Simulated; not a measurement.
# Mg₂+ (doublet): the correlation ladder at distance Mg1–Mg2 = 8.329 Å, cc-pVQZ

Aim: climb from Hartree-Fock through coupled cluster for Mg₂+ (doublet) at one geometry and basis, and see what each rung misses.

Computed with an electronic-structure code, Gaussian basis. Level: cc-pVQZ, core rule «outside noble gas», up to 10 orbitals frozen.

Plan: UHF; CCSD(T) on ROHF; CCSD(T) on UHF; CCSDT on ROHF; CCSDT on UHF.

37 further runs of the same task are left out: 32 that didn't finish, 5 set aside as unsound or not needed.

## Step 1: The geometry

The geometry derives from a PBE0/def2-TZVP stationary point (not a proven minimum). One bond is set to the value named and the two fragments are kept rigid.

2 atoms, charge 1, spin multiplicity 2.

Atoms are counted from 1 here; the program's logs count them from 0.

No contacts short enough for the rule that draws bonds.

In the tables R marks a restricted open-shell determinant and U an unrestricted one; energies count from the table's Hartree-Fock row.

## Step 2: UHF

The input, in.yaml:

```yaml
crystal:
  periodic: [false, false, false]
  atoms:
    - {symbol: Mg, position_ang: [0.000000, 0.000000, 0.000000]}
    - {symbol: Mg, position_ang: [0.000000, 0.000000, 8.329000]}
basis:
  gaussian: {orbitals: cc-pVQZ}
total_charge: 1
magnetization: {spin_polarized: true, initial_magnetization: 1}
hamiltonian: {xc: hf}
output: {orbitals: {seedname: orbitals}}
```

Launch:

```
dft run in.yaml --threads 1 --pin off --events-out ev --progress --plain --max-ram 2393MiB
```

What it wrote:

```text
Functional definition: HF
  name "HF"
  cite "Fock, Z. Phys. 61, 126 (1930) doi:10.1007/BF01340294"
  parent pbe
  exchange = exact_x
  correlation = 0
820 factors; their error is unknown
mean field evaluation 1: about -10856.4783 eV, gradient 1.0e0 eV
mean field evaluation 2: about -10856.5080 eV, gradient 4.8e-1 eV
mean field evaluation 4: about -10856.5174 eV, gradient 1.3e-1 eV
mean field evaluation 8: about -10856.8692 eV, gradient 7.9e-6 eV
mean field evaluation 16: about -10856.8992 eV, gradient 3.3e-1 eV
mean field evaluation 32: about -10851.9851 eV, gradient 7.9e0 eV
mean field evaluation 64: about -10856.9706 eV, gradient 6.7e-2 eV
mean field evaluation 96: about -10856.8432 eV, gradient 3.9e-3 eV
mean field -10856.97331417 eV, -398.9864101750 hartree, gradient 1.2e-5 eV, S^2 0.750081; 5 other end points of the search recorded, 0 dependent functions left out
reference -10856.97331417 eV, -398.9864101750 hartree; 12, 11 occupied and 106, 107 virtual orbitals, 820 factors
Total energy: -10856.97331417 eV, -398.9864101750 hartree
```

It took 5 s on 1 thread of Arm Neoverse V2, shared host.

From the report: ⟨S²⟩ of the determinant 0.750 (pure doublet: 0.75).

## Step 3: CCSD(T) on ROHF

The input, in.yaml:

```yaml
crystal:
  periodic: [false, false, false]
  atoms:
    - {symbol: Mg, position_ang: [0.000000, 0.000000, 0.000000]}
    - {symbol: Mg, position_ang: [0.000000, 0.000000, 8.329000]}
basis:
  gaussian: {orbitals: cc-pVQZ}
total_charge: 1
magnetization: {spin_polarized: false, initial_magnetization: 1}
correlation: {method: ccsd_t, electrons: outside_noble_gas}
output: {forces: true}
```

The command is unchanged.

What it wrote:

```text
Functional definition: HF
  name "HF"
  cite "Fock, Z. Phys. 61, 126 (1930) doi:10.1007/BF01340294"
  parent pbe
  exchange = exact_x
  correlation = 0
664 factors; integrals over basis functions are off by at most 1.6e-3 eV
mean field evaluation 1: about -10856.7709 eV, gradient 1.1e0 eV
mean field evaluation 2: about -10856.7709 eV, gradient 1.1e0 eV
mean field evaluation 4: about -10856.7986 eV, gradient 2.9e-1 eV
mean field evaluation 8: about -10856.7998 eV, gradient 6.8e-6 eV
mean field evaluation 16: about -10856.9717 eV, gradient 4.8e-4 eV
mean field evaluation 32: about -10856.7709 eV, gradient 1.1e0 eV
mean field evaluation 64: about -10856.0653 eV, gradient 4.4e0 eV
mean field evaluation 96: about -10840.0602 eV, gradient 7.4e0 eV
mean field evaluation 128: about -10856.7998 eV, gradient 6.8e-6 eV
mean field -10856.97174437 eV, -398.9863524857 hartree, gradient 1.9e-6 eV, S^2 0.750000; 10 other end points of the search recorded, 0 dependent functions left out
mean field evaluation 160: about -10856.8432 eV, gradient 9.8e-1 eV
mean field evaluation 192: about -10856.9739 eV, gradient 1.7e-2 eV
determinant -10856.97174437 eV, -398.9863524857 hartree, with singles and doubles -10857.94873999 eV, -399.0222564127 hartree
determinant -10856.79984432 eV, -398.9800352756 hartree, with singles and doubles -10857.93767027 eV, -399.0218496078 hartree
determinant -10856.78581399 eV, -398.9795196704 hartree, with singles and doubles -10857.86929638 eV, -399.0193369139 hartree
determinant -10856.97174437 eV, -398.9863524857 hartree, with singles and doubles -10857.89400253 eV, -399.0202448483 hartree
determinant -10856.79984432 eV, -398.9800352756 hartree, with singles and doubles -10857.88317009 eV, -399.0198467632 hartree
determinant -10856.97174437 eV, -398.9863524857 hartree, with singles and doubles -10857.89434485 eV, -399.0202574281 hartree
determinant -10856.79984432 eV, -398.9800352756 hartree, with singles and doubles -10857.88592995 eV, -399.0199481863 hartree
determinant -10856.78581399 eV, -398.9795196704 hartree, with singles and doubles -10857.87249872 eV, -399.0194545977 hartree
10 core orbitals not correlated: weight in the atoms' cores, before any rotation towards them, 1.000 or more for the frozen orbitals, at most 0.000 for the correlated occupied ones
reference -10856.79984432 eV, -398.9800352756 hartree; 2, 1 occupied and 106, 107 virtual orbitals, 664 factors
second order -0.83161345 eV of doubles, -0.03600873 eV of singles
cycle   1  -0.74479767 eV  change   -2.2e-1 eV  update   6.2e-2
cycle   2  -1.03290197 eV  change   -2.9e-1 eV  update   4.0e-2
cycle   3  -1.07086476 eV  change   -3.8e-2 eV  update   1.2e-2
cycle   4  -1.09015791 eV  change   -1.9e-2 eV  update   4.6e-3
cycle   5  -1.08332562 eV  change    6.8e-3 eV  update   1.4e-3
cycle   6  -1.08844912 eV  change   -5.1e-3 eV  update   6.9e-4
cycle   7  -1.08545753 eV  change    3.0e-3 eV  update   4.5e-4
cycle   8  -1.08634366 eV  change   -8.9e-4 eV  update   2.4e-4
cycle   9  -1.08631038 eV  change    3.3e-5 eV  update   1.1e-4
cycle  10  -1.08609932 eV  change    2.1e-4 eV  update   5.9e-5
cycle  11  -1.08608115 eV  change    1.8e-5 eV  update   2.6e-5
cycle  12  -1.08608477 eV  change   -3.6e-6 eV  update   1.1e-5
cycle  13  -1.08608400 eV  change    7.7e-7 eV  update   4.9e-6
cycle  14  -1.08608571 eV  change   -1.7e-6 eV  update   2.5e-6
cycle  15  -1.08608500 eV  change    7.1e-7 eV  update   1.5e-6
cycle  16  -1.08608450 eV  change    5.0e-7 eV  update   8.6e-7
cycle  17  -1.08608506 eV  change   -5.6e-7 eV  update   5.5e-7
cycle  18  -1.08608531 eV  change   -2.5e-7 eV  update   2.3e-7
cycle  19  -1.08608523 eV  change    8.4e-8 eV  update   1.3e-7
cycle  20  -1.08608515 eV  change    7.5e-8 eV  update   6.2e-8
cycle  21  -1.08608514 eV  change    1.5e-8 eV  update   4.4e-8
perturbative correction -0.01008928 eV, -0.0003707741 hartree
WARN: these amplitudes may be one of several solutions (largest doubles amplitude 0.06, level shift 7.19 eV)
the calculation of the forces begins
Total energy: -10857.89601874 eV, -399.0203189423 hartree
Atom 0 at     0.000000     0.000000     0.000000 Å, force     0.000000     0.000000     0.017390 eV/Å
Atom 1 at     0.000000     0.000000     8.329000 Å, force     0.000000     0.000000    -0.017390 eV/Å
Dipole moment:    -0.000000     0.000000    -0.000000 e Å
```

Wall time 5.2 min (1 thread of Arm Neoverse V2, shared host); peak memory 1.6 GiB.

From the report: correlation -1.0962 eV; T1 0.024; largest double amplitude 0.06. The report flags that the cluster equations may have other roots.

## Step 4: CCSD(T) on UHF

in.yaml, as its differences from that of step 3:

```diff
@@ -8,3 +8,3 @@
 total_charge: 1
-magnetization: {spin_polarized: false, initial_magnetization: 1}
+magnetization: {spin_polarized: true, initial_magnetization: 1}
 correlation: {method: ccsd_t, electrons: outside_noble_gas}
```

The command is unchanged.

What it wrote:

```text
Functional definition: HF
  name "HF"
  cite "Fock, Z. Phys. 61, 126 (1930) doi:10.1007/BF01340294"
  parent pbe
  exchange = exact_x
  correlation = 0
664 factors; integrals over basis functions are off by at most 1.6e-3 eV
mean field evaluation 1: about -10856.8281 eV, gradient 1.0e0 eV
mean field evaluation 2: about -10856.8281 eV, gradient 1.0e0 eV
mean field evaluation 4: about -10856.8672 eV, gradient 1.3e-1 eV
mean field evaluation 8: about -10856.8698 eV, gradient 2.5e-6 eV
mean field evaluation 16: about -10856.9617 eV, gradient 7.5e-1 eV
mean field evaluation 32: about -10856.8697 eV, gradient 1.6e-2 eV
mean field evaluation 64: about -10856.9447 eV, gradient 3.1e-1 eV
mean field evaluation 96: about -10856.9624 eV, gradient 7.0e-1 eV
mean field evaluation 128: about -10855.1750 eV, gradient 1.7e0 eV
mean field evaluation 160: about -10852.2398 eV, gradient 1.9e0 eV
mean field evaluation 192: about -10854.8053 eV, gradient 3.1e0 eV
mean field evaluation 224: about -10853.8395 eV, gradient 1.4e-3 eV
mean field evaluation 256: about -10854.0780 eV, gradient 2.9e-1 eV
mean field evaluation 288: about -10856.8438 eV, gradient 5.9e-4 eV
mean field evaluation 320: about -10853.8254 eV, gradient 1.7e-2 eV
mean field evaluation 352: about -10856.8436 eV, gradient 5.8e-2 eV
mean field evaluation 384: about -10853.8254 eV, gradient 5.8e-3 eV
mean field evaluation 416: about -10854.1099 eV, gradient 9.0e-1 eV
mean field evaluation 448: about -10853.7660 eV, gradient 4.7e-3 eV
mean field -10856.97387438 eV, -398.9864307623 hartree, gradient 2.1e-6 eV, S^2 0.750081; 21 other end points of the search recorded, 0 dependent functions left out
determinant -10856.97387438 eV, -398.9864307623 hartree, with singles and doubles -10857.95246348 eV, -399.0223932483 hartree
determinant -10856.86976818 eV, -398.9826049301 hartree, with singles and doubles -10857.90845052 eV, -399.0207758018 hartree
determinant -10856.84376074 eV, -398.9816491740 hartree, with singles and doubles -10857.87301612 eV, -399.0194736118 hartree
determinant -10855.24804938 eV, -398.9230078632 hartree, with singles and doubles -10855.37142581 eV, -398.9275418636 hartree
determinant -10855.14624728 eV, -398.9192667050 hartree, with singles and doubles -10855.26469506 eV, -398.9236195809 hartree
determinant -10854.10901035 eV, -398.8811489512 hartree, with singles and doubles -10855.00256092 eV, -398.9139863287 hartree
determinant -10853.95596209 eV, -398.8755245311 hartree, with singles and doubles -10854.75562367 eV, -398.9049115524 hartree
determinant -10853.83951709 eV, -398.8712452565 hartree, with no singles and doubles
determinant -10853.83420129 eV, -398.8710499045 hartree, with singles and doubles -10855.04970721 eV, -398.9157189232 hartree
determinant -10853.82537189 eV, -398.8707254300 hartree, with singles and doubles -10855.01845216 eV, -398.9145703212 hartree
determinant -10853.76598357 eV, -398.8685429492 hartree, with singles and doubles -10854.87407679 eV, -398.9092646242 hartree
determinant -10856.97387438 eV, -398.9864307623 hartree, with singles and doubles -10857.89607303 eV, -399.0203209377 hartree
determinant -10856.86976818 eV, -398.9826049301 hartree, with singles and doubles -10857.88592421 eV, -399.0199479752 hartree
determinant -10856.97387438 eV, -398.9864307623 hartree, with singles and doubles -10857.89637976 eV, -399.0203322097 hartree
determinant -10856.86976818 eV, -398.9826049301 hartree, with singles and doubles -10857.89221790 eV, -399.0201792643 hartree
determinant -10856.84376074 eV, -398.9816491740 hartree, with singles and doubles -10857.87806184 eV, -399.0196590384 hartree
10 core orbitals not correlated: weight in the atoms' cores, before any rotation towards them, 1.000 or more for the frozen orbitals, at most 0.000 for the correlated occupied ones
reference -10856.97387438 eV, -398.9864307623 hartree; 2, 1 occupied and 106, 107 virtual orbitals, 664 factors
second order -0.66119463 eV of doubles, -0.00000000 eV of singles
cycle   1  -0.92250646 eV  change   -1.1e-6 eV  update   3.4e-6
cycle   2  -0.92250663 eV  change   -1.8e-7 eV  update   2.9e-6
cycle   3  -0.92250748 eV  change   -8.4e-7 eV  update   2.1e-6
cycle   4  -0.92250762 eV  change   -1.5e-7 eV  update   1.3e-6
cycle   5  -0.92250748 eV  change    1.4e-7 eV  update   7.5e-7
cycle   6  -0.92250730 eV  change    1.8e-7 eV  update   4.6e-7
cycle   7  -0.92250719 eV  change    1.1e-7 eV  update   2.1e-7
cycle   8  -0.92250713 eV  change    6.2e-8 eV  update   1.3e-7
perturbative correction -0.00055247 eV, -0.0000203029 hartree
the calculation of the forces begins
Total energy: -10857.89693398 eV, -399.0203525769 hartree
Atom 0 at     0.000000     0.000000     0.000000 Å, force    -0.000000     0.000000     0.012388 eV/Å
Atom 1 at     0.000000     0.000000     8.329000 Å, force    -0.000000    -0.000000    -0.012388 eV/Å
Dipole moment:    -0.000000    -0.000000     3.765031 e Å
```

It took 90 s on 1 thread of Arm Neoverse V2, shared host; peak memory 1.4 GiB.

From the report: ⟨S²⟩ of the determinant 0.750 (pure doublet: 0.75); correlation -0.9231 eV; T1 0.040; largest double amplitude 0.06.

## Step 5: CCSDT on ROHF

The input, in.yaml:

```yaml
crystal:
  periodic: [false, false, false]
  atoms:
    - {symbol: Mg, position_ang: [0.000000, 0.000000, 0.000000]}
    - {symbol: Mg, position_ang: [0.000000, 0.000000, 8.329000]}
basis:
  gaussian: {orbitals: cc-pVQZ}
total_charge: 1
magnetization: {spin_polarized: false, initial_magnetization: 1}
correlation: {method: ccsdt, electrons: outside_noble_gas}
```

The command is unchanged.

What it wrote:

```text
Functional definition: HF
  name "HF"
  cite "Fock, Z. Phys. 61, 126 (1930) doi:10.1007/BF01340294"
  parent pbe
  exchange = exact_x
  correlation = 0
1080 factors; integrals over basis functions are off by at most 1.7e-7 eV
mean field evaluation 1: about -10856.7709 eV, gradient 1.1e0 eV
mean field evaluation 2: about -10856.7709 eV, gradient 1.1e0 eV
mean field evaluation 4: about -10856.7986 eV, gradient 2.9e-1 eV
mean field evaluation 8: about -10856.7998 eV, gradient 3.8e-6 eV
mean field evaluation 16: about -10856.9717 eV, gradient 4.8e-4 eV
mean field evaluation 32: about -10856.7709 eV, gradient 1.1e0 eV
mean field evaluation 64: about -10856.0652 eV, gradient 4.4e0 eV
mean field evaluation 96: about -10838.5944 eV, gradient 7.9e0 eV
mean field -10856.97174459 eV, -398.9863524940 hartree, gradient 1.4e-6 eV, S^2 0.750000; 10 other end points of the search recorded, 0 dependent functions left out
mean field evaluation 128: about -10856.8281 eV, gradient 1.0e0 eV
mean field evaluation 160: about -10856.9735 eV, gradient 3.6e-2 eV
mean field evaluation 192: about -10856.9622 eV, gradient 7.3e-1 eV
determinant -10856.97174459 eV, -398.9863524940 hartree, with singles and doubles -10857.94875575 eV, -399.0222569916 hartree
determinant -10856.79984448 eV, -398.9800352816 hartree, with singles and doubles -10857.93768615 eV, -399.0218501913 hartree
determinant -10856.78581389 eV, -398.9795196668 hartree, with singles and doubles -10857.86930605 eV, -399.0193372693 hartree
determinant -10856.97174459 eV, -398.9863524940 hartree, with singles and doubles -10857.89401200 eV, -399.0202451961 hartree
determinant -10856.79984448 eV, -398.9800352816 hartree, with singles and doubles -10857.88317921 eV, -399.0198470983 hartree
determinant -10856.97174459 eV, -398.9863524940 hartree, with singles and doubles -10857.89435452 eV, -399.0202577833 hartree
determinant -10856.79984448 eV, -398.9800352816 hartree, with singles and doubles -10857.88593934 eV, -399.0199485313 hartree
determinant -10856.78581389 eV, -398.9795196668 hartree, with singles and doubles -10857.87250838 eV, -399.0194549528 hartree
10 core orbitals not correlated: weight in the atoms' cores, before any rotation towards them, 1.000 or more for the frozen orbitals, at most 0.000 for the correlated occupied ones
reference -10856.79984448 eV, -398.9800352816 hartree; 2, 1 occupied and 106, 107 virtual orbitals, 1080 factors
second order -0.83162963 eV of doubles, -0.03600876 eV of singles
cycle   1  -0.74480649 eV  change   -2.2e-1 eV  update   6.2e-2
cycle   2  -1.03835833 eV  change   -2.9e-1 eV  update   4.0e-2
cycle   3  -1.08197957 eV  change   -4.4e-2 eV  update   1.2e-2
cycle   4  -1.10254115 eV  change   -2.1e-2 eV  update   4.6e-3
cycle   5  -1.09616077 eV  change    6.4e-3 eV  update   1.6e-3
cycle   6  -1.10169612 eV  change   -5.5e-3 eV  update   8.1e-4
cycle   7  -1.09884625 eV  change    2.8e-3 eV  update   5.1e-4
cycle   8  -1.09936415 eV  change   -5.2e-4 eV  update   2.7e-4
cycle   9  -1.09971407 eV  change   -3.5e-4 eV  update   1.3e-4
cycle  10  -1.09934534 eV  change    3.7e-4 eV  update   8.0e-5
cycle  11  -1.09935774 eV  change   -1.2e-5 eV  update   3.5e-5
cycle  12  -1.09936542 eV  change   -7.7e-6 eV  update   1.5e-5
cycle  13  -1.09936280 eV  change    2.6e-6 eV  update   6.6e-6
cycle  14  -1.09936591 eV  change   -3.1e-6 eV  update   3.6e-6
cycle  15  -1.09936607 eV  change   -1.6e-7 eV  update   2.0e-6
cycle  16  -1.09936518 eV  change    8.9e-7 eV  update   1.4e-6
cycle  17  -1.09936467 eV  change    5.1e-7 eV  update   8.1e-7
cycle  18  -1.09936500 eV  change   -3.3e-7 eV  update   3.2e-7
cycle  19  -1.09936512 eV  change   -1.2e-7 eV  update   2.1e-7
cycle  20  -1.09936506 eV  change    5.4e-8 eV  update   1.2e-7
cycle  21  -1.09936504 eV  change    2.5e-8 eV  update   6.5e-8
cycle  22  -1.09936504 eV  change   -6.4e-9 eV  update   4.1e-8
WARN: these amplitudes may be one of several solutions (largest doubles amplitude 0.06, level shift 7.19 eV)
Total energy: -10857.89920953 eV, -399.0204362017 hartree
```

It took 4.3 min on 1 thread of Arm Neoverse V2, shared host; peak memory 2.1 GiB.

From the report: correlation -1.0994 eV; T1 0.026; largest double amplitude 0.06. The report flags that the cluster equations may have other roots.

(Part 1 of 2 ends here.)
